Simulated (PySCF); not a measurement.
Computed and published core binding energies of `O=C=S`

The experiment to reproduce (core binding energies): C 1s of C2 295.20 eV [1]; O 1s of O1 540.30 eV [1]; S 1s of S3 2478.70 eV [4]; S 1s of S3 2478.70 eV [1]; S 1s of S3 2478.70 eV [6]. Sources and the comparison follow the method.

Species: COS.
Numbering: `[O:1]=[C:2]=[S:3]`

Structure used (PBE0-D3(BJ)/def2-TZVP), in Å, numbered top down from 1:
```xyz
3
COS angstrom
O     -1.1584    0.3215    0.1064
C     -0.0268    0.1045    0.0972
S      1.5027   -0.1890    0.0847
```

The calculation used delta-SCF UKS SCAN, pcX-3 on the ionised atom, pcseg-2 elsewhere, spin-free X2C (PySCF 2.14.0). Binding energies are ΔSCF values: E(core-ionised, relaxed orbitals) − E(ground state) at a fixed geometry, referred to the vacuum level.

```
atom                               environment  level  this calculation (eV)  reference (eV)  difference (eV)  source
  C2  central carbon of cumulated double bonds   C 1s                 295.30          295.20            +0.10     [1]
  C2  central carbon of cumulated double bonds   C 1s                 295.30          295.37            -0.07     [2]
  C2  central carbon of cumulated double bonds   C 1s                 295.30          296.72            -1.42     [3]
  O1                        oxygen bonded to C   O 1s                 540.26          540.25            +0.01     [2]
  O1                        oxygen bonded to C   O 1s                 540.26          540.30            -0.04     [1]
  O1                        oxygen bonded to C   O 1s                 540.26          542.18            -1.92     [3]
  S3                        sulfur bonded to C   S 1s                2478.71         2472.09            +6.62     [2]
  S3                        sulfur bonded to C   S 1s                2478.71         2474.28            +4.43     [3]
  S3                        sulfur bonded to C   S 1s                2478.71         2478.70            +0.01     [4]
  S3                        sulfur bonded to C   S 1s                2478.71         2478.70            +0.01     [1]
  S3                        sulfur bonded to C   S 1s                2478.71         2478.70            +0.01     [5]
  S3                        sulfur bonded to C   S 1s                2478.71         2478.70            +0.01     [6]
```

[1] measured, gas; Reference energies for non-relativistic core ionization potentials, arXiv:2604.05920
[2] computed, CVS-FCI/ACVTZ, gas; Reference energies for non-relativistic core ionization potentials, arXiv:2604.05920 Note: vertical, non-relativistic; basis ACVTZ (aug-cc-pCVXZ family as the paper defines it).
[3] computed, CVS-FCI/ACVDZ, gas; Reference energies for non-relativistic core ionization potentials, arXiv:2604.05920 Note: vertical, non-relativistic; basis ACVDZ (aug-cc-pCVXZ family as the paper defines it).
[4] measured, gas; Cunha, Hait, Kang, Mao, Head-Gordon, J. Phys. Chem. Lett. 2022, 13, 3438 (arXiv:2111.08405)
[5] computed, SFX2C-1e-ΔCCSD(T)/cc-pCVTZ-unc* + high-level relativistic corrections, gas; Zheng, Zhang, Jin, Southworth, Cheng, Phys. Chem. Chem. Phys. 2022, 24, 13587
[6] measured, gas; Zheng, Zhang, Jin, Southworth, Cheng, Phys. Chem. Chem. Phys. 2022, 24, 13587

Problem. How well does this level of theory reproduce the measurements here?

Solution. Over the 3 different measured values (3 distinct lines) the mean signed difference is +0.02 eV, the mean unsigned one 0.05 eV and the largest 0.10 eV; the computed references in the table aren't counted. The calculation is vertical and has no vibrational structure, and measured positions depend on the energy calibration.

Not every level is listed. Isolated species at its PBE0-D3(BJ)/def2-TZVP geometry, gas phase.

Cost: the PySCF run behind this (3 atoms in its input) took 19 s on one thread of Arm Neoverse N1, with a peak memory of 0.48 GiB. The host was shared with other jobs.
